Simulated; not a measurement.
# C₂H₄ (singlet): correlated methods under varied settings at a displaced geometry (v1)

Aim: run C₂H₄ (singlet) at one geometry under a spread of methods and options, and see what each costs and gives.

Computed with an electronic-structure code, Gaussian basis. Level: the settings change from run to run.

9 further runs of the same task are left out: 1 for a mislabelled method, 4 that didn't finish, 4 set aside as unsound or not needed.

## 1. The geometry

The geometry is a PBE0/def2-TZVP stationary point (not a proven minimum) with its atoms shifted at random (size 0.040 Å).

6 atoms, charge 0, spin multiplicity 1.

Atoms are counted from 1 here; the program's logs count them from 0.

Bond lengths: C1–C2 1.334 Å, C1–H3 1.096 Å, C1–H4 1.091 Å, C2–H5 1.134 Å, C2–H6 1.100 Å. Angles: C2–C1–H3 118.8°, C2–C1–H4 119.3°, H3–C1–H4 121.9°, C1–C2–H5 123.3°, C1–C2–H6 123.5°, H5–C2–H6 112.8°.

Geometry (Å):

| atom | x (Å) | y (Å) | z (Å) |
| --- | --- | --- | --- |
| C1 | 0.0054 | 0.0068 | 0.6731 |
| C2 | 0.0046 | -0.0094 | -0.6610 |
| H3 | 0.0525 | 0.9731 | 1.1889 |
| H4 | -0.0502 | -0.9360 | 1.2187 |
| H5 | -0.0926 | 0.9265 | -1.2948 |
| H6 | -0.0289 | -0.9329 | -1.2576 |

## 2. HF/cc-pVDZ

File in.yaml:

```yaml
crystal:
  periodic: [false, false, false]
  atoms:
    - {symbol: C, position_ang: [0.005418, 0.006783, 0.673142]}
    - {symbol: C, position_ang: [0.004585, -0.009359, -0.660987]}
    - {symbol: H, position_ang: [0.052549, 0.973131, 1.188862]}
    - {symbol: H, position_ang: [-0.050228, -0.936044, 1.218664]}
    - {symbol: H, position_ang: [-0.092612, 0.926496, -1.294773]}
    - {symbol: H, position_ang: [-0.028902, -0.932883, -1.257589]}
basis:
  gaussian: {orbitals: cc-pVDZ}
magnetization: {spin_polarized: false}
hamiltonian: {xc: hf}
scf: {lower_state_search: off}
output: {forces: true, orbitals: {seedname: orbitals}}
```

Launch:

```
$ dft run in.yaml --threads 1 --pin off --events-out ev --progress --plain --max-ram 2176MiB
```

Standard output:

```text
Functional definition: HF
  name "HF"
  cite "Fock, Z. Phys. 61, 126 (1930) doi:10.1007/BF01340294"
  parent pbe
  exchange = exact_x
  correlation = 0
these checks for a lower state are left out or cut short: stability, starts, cluster_reference, orbital_swaps, neighbouring_geometries, increment
434 factors; integrals over basis functions are off by at most 1.0e-3 eV
mean field evaluation 1: about -2122.2921 eV, gradient 2.0e1 eV
mean field evaluation 2: about -2122.2934 eV, gradient 2.0e1 eV
mean field evaluation 4: about -2123.4560 eV, gradient 1.8e0 eV
mean field evaluation 8: about -2123.4661 eV, gradient 4.2e-5 eV
mean field -2123.46613393 eV, -78.0359410847 hartree, gradient 2.1e-6 eV, S^2 0.000000; 0 other end points of the search recorded, 0 dependent functions left out
the calculation of the forces begins
reference -2123.46613393 eV, -78.0359410847 hartree; 8, 8 occupied and 40, 40 virtual orbitals, 434 factors
Total energy: -2123.46613393 eV, -78.0359410847 hartree
Atom 0 at     0.005418     0.006783     0.673142 Å, force     0.044657     0.236882    -1.147166 eV/Å
Atom 1 at     0.004585    -0.009359    -0.660987 Å, force    -0.673127     0.812364    -0.747830 eV/Å
Atom 2 at     0.052549     0.973131     1.188862 Å, force    -0.170073    -0.635049     0.105446 eV/Å
Atom 3 at    -0.050228    -0.936044     1.218664 Å, force     0.250446     0.436464     0.151103 eV/Å
Atom 4 at    -0.092612     0.926496    -1.294773 Å, force     0.512944    -1.174352     1.119162 eV/Å
Atom 5 at    -0.028902    -0.932883    -1.257589 Å, force     0.035153     0.323692     0.519286 eV/Å
Dipole moment:    -0.019736    -0.003969    -0.002819 e Å
Checks for a lower state left out: stability, starts, cluster_reference, orbital_swaps, neighbouring_geometries, increment
```

Wall time 0.21 s (1 thread of Arm Neoverse V2, shared host).

## 3. CCSD(T) on RHF/cc-pVDZ

Changes to in.yaml since step 2:

```diff
@@ -12,4 +12,3 @@
 magnetization: {spin_polarized: false}
-hamiltonian: {xc: hf}
-scf: {lower_state_search: off}
-output: {forces: true, orbitals: {seedname: orbitals}}
+correlation: {method: ccsd_t, electrons: valence}
+output: {forces: true}
```

Launched as before.

Standard output (excerpt; [...] marks lines left out):

```text
Functional definition: HF
  name "HF"
  cite "Fock, Z. Phys. 61, 126 (1930) doi:10.1007/BF01340294"
  parent pbe
[...]
434 factors; integrals over basis functions are off by at most 1.0e-3 eV
[...]
mean field -2123.46613393 eV, -78.0359410847 hartree, gradient 2.1e-6 eV, S^2 0.000000; 0 other end points of the search recorded, 0 dependent functions left out; unrestricted orbitals would lower it
2 core orbitals not correlated: weight in the atoms' cores, before any rotation towards them, 1.000 or more for the frozen orbitals, at most 0.000 for the correlated occupied ones
reference -2123.46613393 eV, -78.0359410847 hartree; 6, 6 occupied and 40, 40 virtual orbitals, 434 factors
second order -7.52197453 eV of doubles, -0.00000000 eV of singles
cycle   1  -8.04369885 eV  change   -5.2e-1 eV  update   6.2e-2
[...]
cycle   8  -8.34965208 eV  change    1.3e-6 eV  update   7.0e-6
perturbative correction -0.27199796 eV, -0.0099957407 hartree
[...]
Total energy: -2132.08778396 eV, -78.3527808797 hartree
Atom 0 at     0.005418     0.006783     0.673142 Å, force     0.030420     0.245184     0.368073 eV/Å
Atom 1 at     0.004585    -0.009359    -0.660987 Å, force    -0.511030     0.798286    -2.095737 eV/Å
Atom 2 at     0.052549     0.973131     1.188862 Å, force    -0.127227    -0.135018     0.345400 eV/Å
Atom 3 at    -0.050228    -0.936044     1.218664 Å, force     0.195703    -0.050761     0.410078 eV/Å
Atom 4 at    -0.092612     0.926496    -1.294773 Å, force     0.407905    -0.733575     0.781695 eV/Å
Atom 5 at    -0.028902    -0.932883    -1.257589 Å, force     0.004230    -0.124117     0.190491 eV/Å
Dipole moment:    -0.017250    -0.003707    -0.001165 e Å
```

Run time: 1.1 s. Hardware: 1 thread of Arm Neoverse V2, shared host.

From the report: correlation -8.6217 eV; T1 0.010; largest double amplitude 0.14.

## 4. MRCISD+Q(relaxed)(4,6)/STO-3G

Changes to in.yaml since step 3:

```diff
@@ -10,5 +10,3 @@
 basis:
-  gaussian: {orbitals: cc-pVDZ}
-magnetization: {spin_polarized: false}
-correlation: {method: ccsd_t, electrons: valence}
-output: {forces: true}
+  gaussian: {orbitals: STO-3G, fitting: {mean_field: def2-universal-jkfit}}
+correlation: {method: fic_mrcisd_q_relaxed, electrons: outside_noble_gas, active_space: {window: {electrons: 4, orbitals: 6}}}
```

Launched as before.

Standard output (excerpt; [...] marks lines left out):

```text
Functional definition: HF
  name "HF"
  cite "Fock, Z. Phys. 61, 126 (1930) doi:10.1007/BF01340294"
  parent pbe
[...]
222 factors; integrals over basis functions are off by at most 3.8e-3 eV
[...]
mean field -2097.11790585 eV, -77.0676615625 hartree, gradient 1.2e-6 eV, S^2 0.000000; 0 other end points of the search recorded, 0 dependent functions left out; unrestricted orbitals would lower it
reference -2097.11790585 eV, -77.0676615625 hartree; 8, 8 occupied and 6, 6 virtual orbitals, 222 factors
state -2099.07386346 eV, -77.1395416788 hartree
contracted CI cycle   1: correlation -0.00000000 eV, -0.0000000000 hartree, residual 1.12e1 eV
contracted CI cycle   2: correlation -2.33615376 eV, -0.0858520673 hartree, residual 2.32e0 eV
contracted CI cycle   3: correlation -2.42694188 eV, -0.0891884690 hartree, residual 7.14e-1 eV
[...]
contracted CI cycle   2: correlation -2.42184912 eV, -0.0890013137 hartree, residual 2.88e0 eV
contracted CI cycle   3: correlation -2.56253377 eV, -0.0941713791 hartree, residual 1.03e0 eV
contracted CI cycle   4: correlation -2.58392378 eV, -0.0949574475 hartree, residual 3.40e-1 eV
contracted CI cycle   5: correlation -2.58585591 eV, -0.0950284520 hartree, residual 9.20e-2 eV
contracted CI cycle   6: correlation -2.58600187 eV, -0.0950338158 hartree, residual 2.49e-2 eV
contracted CI cycle   7: correlation -2.58601239 eV, -0.0950342025 hartree, residual 6.97e-3 eV
contracted CI cycle   8: correlation -2.58601321 eV, -0.0950342325 hartree, residual 1.90e-3 eV
contracted CI cycle   9: correlation -2.58601328 eV, -0.0950342350 hartree, residual 5.84e-4 eV
state -2098.91436667 eV, -77.1336802799 hartree; corrected -2101.63185175 eV, -77.2335460145 hartree
state -2099.07386346 eV, -77.1395416788 hartree; corrected -2101.63550665 eV, -77.2336803295 hartree
Total energy: -2101.63550665 eV, -77.2336803295 hartree
```

Run time: 0.84 s. Hardware: 1 thread of Arm Neoverse V2, shared host.

From the report: 225 determinants; active occupations 1.98, 1.89, 0.11, 0.02, 0.00, 0.00.

## 5. CCSD on RHF/cc-pVDZ

Changes to in.yaml since step 4:

```diff
@@ -10,3 +10,5 @@
 basis:
-  gaussian: {orbitals: STO-3G, fitting: {mean_field: def2-universal-jkfit}}
-correlation: {method: fic_mrcisd_q_relaxed, electrons: outside_noble_gas, active_space: {window: {electrons: 4, orbitals: 6}}}
+  gaussian: {orbitals: cc-pVDZ}
+magnetization: {spin_polarized: false}
+correlation: {method: ccsd, electrons: all}
+scf: {omitted_lower_state_checks: [cluster_reference]}
```

Same command.

Standard output (excerpt; [...] marks lines left out):

```text
Functional definition: HF
  name "HF"
  cite "Fock, Z. Phys. 61, 126 (1930) doi:10.1007/BF01340294"
  parent pbe
[...]
434 factors; integrals over basis functions are off by at most 1.0e-3 eV
[...]
mean field -2123.46613393 eV, -78.0359410847 hartree, gradient 2.1e-6 eV, S^2 0.000000; 0 other end points of the search recorded, 0 dependent functions left out; unrestricted orbitals would lower it
reference -2123.46613393 eV, -78.0359410847 hartree; 8, 8 occupied and 40, 40 virtual orbitals, 434 factors
second order -7.65677891 eV of doubles, -0.00000000 eV of singles
cycle   1  -8.16912873 eV  change   -5.1e-1 eV  update   6.2e-2
[...]
cycle   8  -8.47459757 eV  change    7.2e-7 eV  update   7.0e-6
Total energy: -2131.94073150 eV, -78.3473768013 hartree
Checks for a lower state left out: cluster_reference
```

It took 0.39 s on 1 thread of Arm Neoverse V2, shared host.

From the report: correlation -8.4746 eV; T1 0.009; largest double amplitude 0.14.

## 6. CASSCF(4,9)/6-31G

Changes to in.yaml since step 5:

```diff
@@ -10,5 +10,3 @@
 basis:
-  gaussian: {orbitals: cc-pVDZ}
-magnetization: {spin_polarized: false}
-correlation: {method: ccsd, electrons: all}
-scf: {omitted_lower_state_checks: [cluster_reference]}
+  gaussian: {orbitals: 6-31G}
+correlation: {active_space: {window: {electrons: 4, orbitals: 9}, states: [{multiplicity: 1, weights: [0.5, 1, 1]}]}}
```

The command is unchanged.

Standard output:

```text
Functional definition: HF
  name "HF"
  cite "Fock, Z. Phys. 61, 126 (1930) doi:10.1007/BF01340294"
  parent pbe
  exchange = exact_x
  correlation = 0
614 factors; integrals over basis functions are off by at most 1.3e-7 eV
mean field evaluation 1: about -2121.6008 eV, gradient 1.7e1 eV
mean field evaluation 2: about -2121.6009 eV, gradient 1.7e1 eV
mean field evaluation 4: about -2122.4471 eV, gradient 1.3e0 eV
mean field evaluation 8: about -2122.4527 eV, gradient 2.0e-6 eV
mean field -2122.45265425 eV, -77.9986963938 hartree, gradient 1.8e-6 eV, S^2 0.000000; 0 other end points of the search recorded, 0 dependent functions left out
reference -2122.45265425 eV, -77.9986963938 hartree; 8, 8 occupied and 18, 18 virtual orbitals, 614 factors
state -2123.99130964 eV, -78.0552409363 hartree
state -2114.19601759 eV, -77.6952705928 hartree
state -2113.92580741 eV, -77.6853405519 hartree
Total energy: -2116.04699193 eV, -77.7632926451 hartree
```

Wall time 5.5 s (1 thread of Arm Neoverse V2, shared host).

From the report: 1,296 determinants; active occupations (of the averaged states) 1.94, 1.19, 0.45, 0.38, 0.02, 0.01, 0.01, 0.00, 0.00.

## 7. All runs side by side

Where basis and cores are those of an earlier RCCSDT(Q)/cc-pVDZ run (-2132.1225 eV), and the state is the same kind, the miss against it is given.

| level | correlated | functions | energy (eV) | from RCCSDT(Q) (meV) | time |
| --- | --- | --- | --- | --- | --- |
| HF/cc-pVDZ |  | 48 | -2123.4661 | 8656.4 | 0.21 s |
| CCSD(T) on RHF/cc-pVDZ | valence | 48 | -2132.0878 | 34.8 | 1.1 s |
| MRCISD+Q(relaxed)(4,6)/STO-3G | outside noble gas | 14 | -2101.6355 |  | 0.84 s |
| CCSD on RHF/cc-pVDZ | all | 48 | -2131.9407 |  | 0.39 s |
| CASSCF(4,9)/6-31G (mean of several states) |  | 26 | -2116.0470 |  | 5.5 s |

## 8. Outcome

```
quantity                                              value
    runs                                                  5
quickest                                 HF/cc-pVDZ, 0.21 s
 slowest  CASSCF(4,9)/6-31G (mean of several states), 5.5 s
```

What this shows: Total energies in different bases, with other cores or another treatment of relativity can't be set against each other. CASSCF(4,9)/6-31G (mean of several states) took 26 times as long as HF/cc-pVDZ; the jobs differ in more than the method. Hartree-Fock, CASSCF and CASCI lack dynamic correlation by design.
